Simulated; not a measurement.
# C4H4F2: a spread of methods and bases, part 2 of 2

Gaussian basis; the settings change from run to run.

### 8 B3LYP/def2-TZVP

Set apart from the defaults: unrestricted orbitals, density fitting with def2-universal-jkfit.

File in.yaml:

```yaml
crystal:
  periodic: [false, false, false]
  atoms:
    - {symbol: C, position_ang: [-0.480968, -1.612922, 1.213195]}
    - {symbol: C, position_ang: [-0.127464, -0.495183, 0.364999]}
    - {symbol: C, position_ang: [0.150277, 0.437802, -0.337304]}
    - {symbol: C, position_ang: [0.540266, 1.549058, -1.189064]}
    - {symbol: F, position_ang: [-0.180857, 1.552292, -2.340141]}
    - {symbol: F, position_ang: [0.312119, 2.736064, -0.569346]}
    - {symbol: H, position_ang: [0.333773, -2.338879, 1.261649]}
    - {symbol: H, position_ang: [-1.369298, -2.120541, 0.830473]}
    - {symbol: H, position_ang: [-0.695305, -1.271580, 2.228548]}
    - {symbol: H, position_ang: [1.600455, 1.512689, -1.459907]}
basis:
  gaussian: {orbitals: def2-TZVP, fitting: {mean_field: def2-universal-jkfit}}
magnetization: {spin_polarized: true, initial_magnetization: 0}
hamiltonian: {xc: {name: B3LYP}}
output: {forces: true}
```

Started as:

```sh
$ dft run in.yaml --threads 4 --pin off --events-out ev --progress --plain --max-ram 10444MiB
```

Standard output:

```text
Functional definition: B3LYP
  name "B3LYP"
  cite "Stephens, Devlin, Chabalowski & Frisch, J. Phys. Chem. 98, 11623 (1994) doi:10.1021/j100096a001"
  cite "Becke, Phys. Rev. A 38, 3098 (1988) doi:10.1103/PhysRevA.38.3098"
  cite "Lee, Yang & Parr, Phys. Rev. B 37, 785 (1988) doi:10.1103/PhysRevB.37.785"
  cite "Vosko, Wilk & Nusair, Can. J. Phys. 58, 1200 (1980) doi:10.1139/p80-159"
  parameter a0 = 0.2
  parameter ax = 0.72
  parameter ac = 0.81
  exchange = (1 - a0 - ax)*slater_x + ax*b88_x + a0*exact_x
  correlation = (1 - ac)*vwn_rpa_c + ac*lyp_c
526 factors; integrals over basis functions are off by at most 1.6e0 eV
mean field evaluation 1: about -9641.7256 eV, gradient 4.2e1 eV
mean field evaluation 2: about -9640.1790 eV, gradient 4.5e1 eV
mean field evaluation 4: about -9649.1335 eV, gradient 4.4e0 eV
mean field evaluation 8: about -9649.2140 eV, gradient 7.2e-2 eV
mean field -9649.21400249 eV, -354.6020741193 hartree, gradient 3.2e-5 eV, S^2 0.000000; 0 other end points of the search recorded, 0 dependent functions left out
the calculation of the forces begins
reference -9649.21425369 eV, -354.6020833506 hartree; 23, 23 occupied and 187, 187 virtual orbitals, 526 factors
Total energy: -9649.21425369 eV, -354.6020833506 hartree
Atom 0 at    -0.480968    -1.612922     1.213195 Å, force    -0.043807    -0.125282     0.097254 eV/Å
Atom 1 at    -0.127464    -0.495183     0.364999 Å, force     0.049583     0.151497    -0.115971 eV/Å
Atom 2 at     0.150277     0.437802    -0.337304 Å, force    -0.022310    -0.103521     0.075673 eV/Å
Atom 3 at     0.540266     1.549058    -1.189064 Å, force     0.356452    -0.333044     0.123785 eV/Å
Atom 4 at    -0.180857     1.552292    -2.340141 Å, force    -0.229868     0.009739    -0.404790 eV/Å
Atom 5 at     0.312119     2.736064    -0.569346 Å, force    -0.060335     0.415534     0.201057 eV/Å
Atom 6 at     0.333773    -2.338879     1.261649 Å, force    -0.023096     0.000550     0.010818 eV/Å
Atom 7 at    -1.369298    -2.120541     0.830473 Å, force     0.015145    -0.006420     0.021122 eV/Å
Atom 8 at    -0.695305    -1.271580     2.228548 Å, force    -0.000299    -0.025388    -0.009421 eV/Å
Atom 9 at     1.600455     1.512689    -1.459907 Å, force    -0.041465     0.016334     0.000473 eV/Å
Dipole moment:     0.156944    -0.539233     0.318018 e Å
```

It took 3 s on 4 threads of AMD EPYC 7B13, shared host.

Largest force 0.503 eV/Å, dipole 3.10 D, ⟨S²⟩ 0.000.

### 9 PBEsol/aug-pcseg-2

Set apart from the defaults: unrestricted orbitals, coordinates scaled by 1.12.

File in.yaml:

```yaml
crystal:
  periodic: [false, false, false]
  atoms:
    - {symbol: C, position_ang: [-0.538684, -1.806473, 1.358778]}
    - {symbol: C, position_ang: [-0.142759, -0.554605, 0.408799]}
    - {symbol: C, position_ang: [0.168310, 0.490339, -0.377780]}
    - {symbol: C, position_ang: [0.605098, 1.734945, -1.331752]}
    - {symbol: F, position_ang: [-0.202560, 1.738567, -2.620957]}
    - {symbol: F, position_ang: [0.349574, 3.064392, -0.637668]}
    - {symbol: H, position_ang: [0.373826, -2.619544, 1.413046]}
    - {symbol: H, position_ang: [-1.533613, -2.375006, 0.930130]}
    - {symbol: H, position_ang: [-0.778742, -1.424170, 2.495973]}
    - {symbol: H, position_ang: [1.792510, 1.694211, -1.635095]}
basis:
  gaussian: {orbitals: aug-pcseg-2}
magnetization: {spin_polarized: true, initial_magnetization: 0}
hamiltonian: {xc: {name: PBEsol}}
```

Launched as before.

Standard output:

```text
Functional definition: PBEsol
  name "PBEsol"
  cite "Perdew et al., Phys. Rev. Lett. 100, 136406 (2008) doi:10.1103/PhysRevLett.100.136406"
  cite "Perdew, Burke & Ernzerhof, Phys. Rev. Lett. 77, 3865 (1996) doi:10.1103/PhysRevLett.77.3865"
  parent pbesol
  exchange = pbesol_x
  correlation = pbesol_c
1446 factors; their error is unknown
mean field evaluation 1: about -9593.7209 eV, gradient 4.0e1 eV
mean field evaluation 2: about -9578.4963 eV, gradient 6.3e1 eV
mean field evaluation 4: about -9600.9953 eV, gradient 1.1e1 eV
mean field evaluation 8: about -9601.5317 eV, gradient 1.4e-1 eV
mean field evaluation 16: about -9601.4582 eV, gradient 7.4e-3 eV
mean field -9601.45817531 eV, -352.8470798406 hartree, gradient 4.1e-6 eV, S^2 0.000000; 0 other end points of the search recorded, 0 dependent functions left out
reference -9601.45825200 eV, -352.8470826587 hartree; 23, 23 occupied and 345, 345 virtual orbitals, 1446 factors
Total energy: -9601.45825200 eV, -352.8470826587 hartree
```

It took 6.5 s on 4 threads of AMD EPYC 7B13, shared host; peak memory 0.6 GiB.

⟨S²⟩ 0.000.

### 10 PBE-QIDH/def2-SVPD

Set apart from the defaults: coordinates scaled by 0.92, density fitting with cc-pVTZ-jkfit.

File in.yaml:

```yaml
crystal:
  periodic: [false, false, false]
  atoms:
    - {symbol: C, position_ang: [-0.442491, -1.483888, 1.116139]}
    - {symbol: C, position_ang: [-0.117267, -0.455568, 0.335799]}
    - {symbol: C, position_ang: [0.138255, 0.402778, -0.310319]}
    - {symbol: C, position_ang: [0.497045, 1.425133, -1.093939]}
    - {symbol: F, position_ang: [-0.166389, 1.428108, -2.152929]}
    - {symbol: F, position_ang: [0.287150, 2.517179, -0.523799]}
    - {symbol: H, position_ang: [0.307071, -2.151768, 1.160717]}
    - {symbol: H, position_ang: [-1.259754, -1.950898, 0.764035]}
    - {symbol: H, position_ang: [-0.639681, -1.169854, 2.050264]}
    - {symbol: H, position_ang: [1.472419, 1.391674, -1.343114]}
basis:
  gaussian: {orbitals: def2-SVPD, fitting: {mean_field: cc-pVTZ-jkfit}}
hamiltonian: {xc: {name: PBE-QIDH}}
```

The command is unchanged.

Standard output:

```text
Functional definition: PBE-QIDH
  name "PBE-QIDH"
  cite "Brémond, Sancho-García, Pérez-Jiménez & Adamo, J. Chem. Phys. 141, 031101 (2014) doi:10.1063/1.4890314"
  cite "Perdew, Burke & Ernzerhof, Phys. Rev. Lett. 77, 3865 (1996) doi:10.1103/PhysRevLett.77.3865"
  parameter a = 3^(-1/3)
  parameter c = 1/3
  exchange = (1 - a)*pbe_x + a*exact_x
  correlation = (1 - c)*pbe_c + c*(mp2_os + mp2_ss)
594 factors; integrals over basis functions are off by at most 2.0e-1 eV
mean field evaluation 1: about -9609.3218 eV, gradient 3.9e1 eV
mean field evaluation 2: about -9609.3220 eV, gradient 3.9e1 eV
mean field evaluation 4: about -9612.5331 eV, gradient 4.3e0 eV
mean field evaluation 8: about -9612.5706 eV, gradient 8.9e-2 eV
mean field evaluation 16: about -9612.5706 eV, gradient 6.5e-6 eV
mean field -9612.57057530 eV, -353.2554530081 hartree, gradient 2.6e-6 eV, S^2 0.000000; 0 other end points of the search recorded, 0 dependent functions left out
6 core orbitals not correlated: weight in the atoms' cores, before any rotation towards them, 1.000 or more for the frozen orbitals, at most 0.000 for the correlated occupied ones
reference -9612.57058940 eV, -353.2554535263 hartree; 17, 17 occupied and 135, 135 virtual orbitals, 594 factors
second order -27.53579612 eV of doubles, -0.00000000 eV of singles
Total energy: -9621.74918811 eV, -353.5927608072 hartree
```

Run time: 1.6 s. Hardware: 4 threads of AMD EPYC 7B13, shared host.

### 11 The runs in one table

```
               level  charge  multiplicity               geometry  functions  energy (eV)   time
    rPW86-PBE/6-31G*       0             1  relaxed, point charge         98    -9662.974  4.3 s
     SVWN5/def2-TZVP       0             1                 shaken        210    -9575.689  4.6 s
rPW86-PBE/def2-TZVPD      -1             2                relaxed        264    -9666.825   64 s
     PBE-QIDH/STO-3G       0             1                 scaled         34    -9496.969  1.9 s
        wB97X/6-31G*       0             1  relaxed, point charge         98    -9642.519    2 s
       wPBEh/cc-pVDZ      -1             2                 scaled        104    -9631.973    7 s
     B3LYP/def2-TZVP       0             1                relaxed        210    -9649.214    3 s
  PBEsol/aug-pcseg-2       0             1                 scaled        368    -9601.458  6.5 s
  PBE-QIDH/def2-SVPD       0             1                 scaled        158    -9621.749  1.6 s
```

### 12 Summary of results

The summary covers parts 1 to 2.

```
quantity                       value
    runs                           9
quickest   PBE-QIDH/def2-SVPD, 1.6 s
 slowest  rPW86-PBE/def2-TZVPD, 64 s
```

**Reading.** The runs differ in state or geometry as well as level, so their energies can't be set against each other. Run time spans a factor of 41, from PBE-QIDH/def2-SVPD to rPW86-PBE/def2-TZVPD. The jobs differ in tasks and options as well as level. At the PBE0-D4/def2-TZVP geometry and in the same state, runs without warnings or point charges leave forces up to 0.50 eV/Å (B3LYP/def2-TZVP), against 5.2 eV/Å where the atoms were moved.
